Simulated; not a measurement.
# PPPP tetrahedron (P4): single points with varied inputs

How do the results and run time of PPPP tetrahedron (P4) respond when the settings are drawn wide?

The runs use an electronic-structure code, Gaussian basis; the settings change from run to run.

## 1. The geometry

The structure was relaxed beforehand with PBE0-D4 in a triple-zeta def2 set.

4 atoms, charge 0, spin multiplicity 1.

Atoms are counted from 1 here; the program's logs count them from 0.

Bond lengths: P1–P2 2.184 Å, P1–P3 2.184 Å, P1–P4 2.184 Å, P2–P3 2.184 Å, P2–P4 2.184 Å, P3–P4 2.184 Å. Angles: P2–P1–P3 60.0°, P2–P1–P4 60.0°, P3–P1–P4 60.0°, P1–P2–P3 60.0°, P1–P2–P4 60.0°, P3–P2–P4 60.0°, P1–P3–P2 60.0°, P1–P3–P4 60.0°, P2–P3–P4 60.0°, P1–P4–P2 60.0°, P1–P4–P3 60.0°, P2–P4–P3 60.0°.

## 2. PBE0/cc-pVTZ-DK

Set apart from the defaults: multiplicity 3, D4 dispersion, relativity set to scalar.

in.yaml

```yaml
crystal:
  periodic: [false, false, false]
  atoms:
    - {symbol: P, position_ang: [1.237007, 0.508452, 0.014867]}
    - {symbol: P, position_ang: [-0.533771, 0.090076, 1.223033]}
    - {symbol: P, position_ang: [0.050131, -1.284034, -0.371093]}
    - {symbol: P, position_ang: [-0.753377, 0.685506, -0.866807]}
basis:
  gaussian: {orbitals: cc-pVTZ-DK}
magnetization: {spin_polarized: true, initial_magnetization: 2}
hamiltonian: {xc: {name: PBE0}, dispersion: d4, pseudopotentials: {relativity: scalar}}
scf: {omitted_lower_state_checks: [starts]}
output: {forces: true}
```

Launch:

```
> dft run in.yaml --threads 4 --pin off --events-out ev --progress --plain --max-ram 3916MiB
```

Output:

```text
Functional definition: PBE0
  name "PBE0"
  cite "Adamo & Barone, J. Chem. Phys. 110, 6158 (1999) doi:10.1063/1.478522"
  cite "Perdew, Burke & Ernzerhof, Phys. Rev. Lett. 77, 3865 (1996) doi:10.1103/PhysRevLett.77.3865"
  parent pbe
  parameter a = 0.25
  parameter kappa = 0.804
  parameter beta = 0.06672455060314922
  exchange = (1 - a)*pbe_x(kappa = kappa, mu = beta*pi^2/3) + a*exact_x
  correlation = pbe_c(beta = beta)
these checks for a lower state are left out or cut short: starts
1144 factors; their error is unknown
mean field evaluation 1: about -37227.3329 eV, gradient 1.2e1 eV
mean field evaluation 2: about -37226.7335 eV, gradient 1.6e1 eV
mean field evaluation 4: about -37228.3443 eV, gradient 1.9e0 eV
mean field evaluation 8: about -37228.4742 eV, gradient 3.3e-1 eV
mean field evaluation 16: about -37228.5040 eV, gradient 1.2e-1 eV
mean field -37228.85966353 eV, -1368.1353580074 hartree, gradient 6.7e-6 eV, S^2 2.011782; 0 other end points of the search recorded, 0 dependent functions left out
the calculation of the forces begins
reference -37228.85968462 eV, -1368.1353587823 hartree; 31, 29 occupied and 105, 107 virtual orbitals, 1144 factors
Total energy: -37229.06319294 eV, -1368.1428375751 hartree
Relativity: scalar
Atom 0 at     1.237007     0.508452     0.014867 Å, force     0.715364     0.055688    -0.942018 eV/Å
Atom 1 at    -0.533771     0.090076     1.223033 Å, force    -1.086653    -0.371952     0.289075 eV/Å
Atom 2 at     0.050131    -1.284034    -0.371093 Å, force     2.466780    -5.435180     1.735014 eV/Å
Atom 3 at    -0.753377     0.685506    -0.866807 Å, force    -2.095491     5.751444    -1.082072 eV/Å
Dipole moment:     0.054315     0.046266     0.095655 e Å
Checks for a lower state left out: starts
```

Run time: 9 s. Hardware: 4 threads of Arm Neoverse V1, shared host; peak memory 0.69 GiB.

Largest force 6.216 eV/Å, dipole 0.57 D, ⟨S²⟩ 2.012.

## 3. wB97M-V/def2-TZVP

Options: atoms shaken by 0.08 Å.

in.yaml

```yaml
crystal:
  periodic: [false, false, false]
  atoms:
    - {symbol: P, position_ang: [1.135912, 0.581478, 0.035899]}
    - {symbol: P, position_ang: [-0.537996, 0.138459, 1.301134]}
    - {symbol: P, position_ang: [0.110871, -1.207195, -0.315274]}
    - {symbol: P, position_ang: [-0.779035, 0.564649, -0.798338]}
basis:
  gaussian: {orbitals: def2-TZVP}
hamiltonian: {xc: {name: wB97M-V}}
output: {forces: true}
```

Same command.

Output, cut to the lines that bear on the results:

```text
Functional definition: wB97M-V
  name "wB97M-V"
  cite "Mardirossian & Head-Gordon, J. Chem. Phys. 144, 214110 (2016) doi:10.1063/1.4952647"
  cite "Becke, J. Chem. Phys. 107, 8554 (1997) doi:10.1063/1.475007"
  cite "Vydrov & Van Voorhis, J. Chem. Phys. 133, 244103 (2010) doi:10.1063/1.3521275"
  # Of w^i u^j: cxij and so on, Table III.
[...]
  gx(w, u) = 1 - cx + cx01*u + cx10*w
  gss(w, u) = css00 + css04*u^4 + css10*w + css20*w^2 + css43*w^4*u^3
  gos(w, u) = cos00 + cos10*w + (cos20 + cos21*u)*w^2 + (cos60 + cos61*u)*w^6
[...]
      + integral(e_c_pw_mod_opposite_spin*gos(b97_w_opposite, b97_u_opposite)) + vv10(b, c)
1080 factors; their error is unknown
180 factors; integrals over basis functions are off by at most 1.9e-5 eV
[...]
mean field -37155.23056889 eV, -1365.4295386870 hartree, gradient 2.8e-5 eV, S^2 0.000000; 0 other end points of the search recorded, 0 dependent functions left out
[...]
reference -37155.23060387 eV, -1365.4295399723 hartree; 30, 30 occupied and 118, 118 virtual orbitals, 1080 factors
Total energy: -37155.23060387 eV, -1365.4295399723 hartree
Atom 0 at     1.135912     0.581478     0.035899 Å, force     2.349564     1.312819     0.413240 eV/Å
Atom 1 at    -0.537996     0.138459     1.301134 Å, force    -0.298487    -0.444483     0.342957 eV/Å
Atom 2 at     0.110871    -1.207195    -0.315274 Å, force     0.317556    -3.149486     0.688644 eV/Å
Atom 3 at    -0.779035     0.564649    -0.798338 Å, force    -2.368632     2.281150    -1.444842 eV/Å
Dipole moment:     0.001925     0.001135    -0.005947 e Å
```

It took 4.8 s on 4 threads of Arm Neoverse V1, shared host.

Largest force 3.592 eV/Å, dipole 0.03 D.

## 4. wB97M-V/STO-3G

in.yaml

```yaml
crystal:
  periodic: [false, false, false]
  atoms:
    - {symbol: P, position_ang: [1.237007, 0.508452, 0.014867]}
    - {symbol: P, position_ang: [-0.533771, 0.090076, 1.223033]}
    - {symbol: P, position_ang: [0.050131, -1.284034, -0.371093]}
    - {symbol: P, position_ang: [-0.753377, 0.685506, -0.866807]}
basis:
  gaussian: {orbitals: STO-3G}
hamiltonian: {xc: {name: wB97M-V}}
output: {forces: true}
```

Same command.

Output, cut to the lines that bear on the results:

```text
Functional definition: wB97M-V
  name "wB97M-V"
  cite "Mardirossian & Head-Gordon, J. Chem. Phys. 144, 214110 (2016) doi:10.1063/1.4952647"
  cite "Becke, J. Chem. Phys. 107, 8554 (1997) doi:10.1063/1.475007"
  cite "Vydrov & Van Voorhis, J. Chem. Phys. 133, 244103 (2010) doi:10.1063/1.3521275"
  # Of w^i u^j: cxij and so on, Table III.
[...]
  gx(w, u) = 1 - cx + cx01*u + cx10*w
  gss(w, u) = css00 + css04*u^4 + css10*w + css20*w^2 + css43*w^4*u^3
  gos(w, u) = cos00 + cos10*w + (cos20 + cos21*u)*w^2 + (cos60 + cos61*u)*w^6
[...]
      + integral(e_c_pw_mod_opposite_spin*gos(b97_w_opposite, b97_u_opposite)) + vv10(b, c)
392 factors; integrals over basis functions are off by at most 8.6e-6 eV
160 factors; integrals over basis functions are off by at most 7.2e-7 eV
[...]
mean field -36738.64504051 eV, -1350.1203028909 hartree, gradient 2.1e-5 eV, S^2 0.000000; 0 other end points of the search recorded, 0 dependent functions left out
[...]
reference -36738.64506062 eV, -1350.1203036299 hartree; 30, 30 occupied and 6, 6 virtual orbitals, 392 factors
Total energy: -36738.64506062 eV, -1350.1203036299 hartree
Atom 0 at     1.237007     0.508452     0.014867 Å, force    -0.013615    -0.006529    -0.000321 eV/Å
Atom 1 at    -0.533771     0.090076     1.223033 Å, force     0.005690    -0.001126    -0.012110 eV/Å
Atom 2 at     0.050131    -1.284034    -0.371093 Å, force     0.000095     0.015030     0.004025 eV/Å
Atom 3 at    -0.753377     0.685506    -0.866807 Å, force     0.007829    -0.007375     0.008406 eV/Å
Dipole moment:     0.000003    -0.000002    -0.000001 e Å
```

It took 1.5 s on 4 threads of Arm Neoverse V1, shared host.

Largest force 0.016 eV/Å, dipole 0.00 D.

## 5. CCSD(T)/def2-SVPD

This run has atoms shaken by 0.08 Å.

in.yaml

```yaml
crystal:
  periodic: [false, false, false]
  atoms:
    - {symbol: P, position_ang: [1.253252, 0.554144, 0.058322]}
    - {symbol: P, position_ang: [-0.602242, 0.056190, 1.228042]}
    - {symbol: P, position_ang: [0.082424, -1.228338, -0.297918]}
    - {symbol: P, position_ang: [-0.773885, 0.671845, -0.827298]}
basis:
  gaussian: {orbitals: def2-SVPD}
hamiltonian: {xc: {name: HF}}
correlation: {method: ccsd_t}
scf: {omitted_lower_state_checks: [starts]}
```

Launched as before.

Output, cut to the lines that bear on the results:

```text
Functional definition: HF
  name "HF"
  cite "Fock, Z. Phys. 61, 126 (1930) doi:10.1007/BF01340294"
  parent pbe
[...]
860 factors; integrals over basis functions are off by at most 5.6e-4 eV
[...]
mean field -37076.98838469 eV, -1362.5541914522 hartree, gradient 2.3e-6 eV, S^2 0.000000; 0 other end points of the search recorded, 0 dependent functions left out
20 core orbitals not correlated: weight in the atoms' cores, before any rotation towards them, 1.000 or more for the frozen orbitals, at most 0.000 for the correlated occupied ones
reference -37076.98838469 eV, -1362.5541914522 hartree; 10, 10 occupied and 66, 66 virtual orbitals, 860 factors
second order -13.01830871 eV of doubles, -0.00000000 eV of singles
cycle   1  -12.95421846 eV  change    6.4e-2 eV  update   1.3e-1
[...]
cycle  10  -13.60219331 eV  change    6.4e-6 eV  update   4.0e-6
perturbative correction -0.88188032 eV, -0.0324085042 hartree
Total energy: -37091.47245833 eV, -1363.0864713407 hartree
Checks for a lower state left out: starts
```

Run time: 1.4 s. Hardware: 4 threads of Arm Neoverse V1, shared host.

T1 0.019.

## 6. All runs side by side

| level | charge | multiplicity | geometry | functions | energy (eV) | time |
| --- | --- | --- | --- | --- | --- | --- |
| PBE0/cc-pVTZ-DK | 0 | 3 | relaxed | 136 | -37229.063 | 9 s |
| wB97M-V/def2-TZVP | 0 | 1 | shaken | 148 | -37155.231 | 4.8 s |
| wB97M-V/STO-3G | 0 | 1 | relaxed | 36 | -36738.645 | 1.5 s |
| CCSD(T)/def2-SVPD | 0 | 1 | shaken | 96 | -37091.472 | 1.4 s |

## 7. Summary of results

```
quantity                     value
    runs                         4
quickest  CCSD(T)/def2-SVPD, 1.4 s
 slowest      PBE0/cc-pVTZ-DK, 9 s
```

In words: The runs differ in state or geometry as well as level, so their energies can't be set against each other. Run time spans a factor of 6, from CCSD(T)/def2-SVPD to PBE0/cc-pVTZ-DK. The jobs differ in tasks and options as well as level. At the PBE0-D4/def2-TZVP geometry and in the same state, runs without warnings or point charges leave forces up to 0.02 eV/Å (wB97M-V/STO-3G), against 3.6 eV/Å where the atoms were moved.
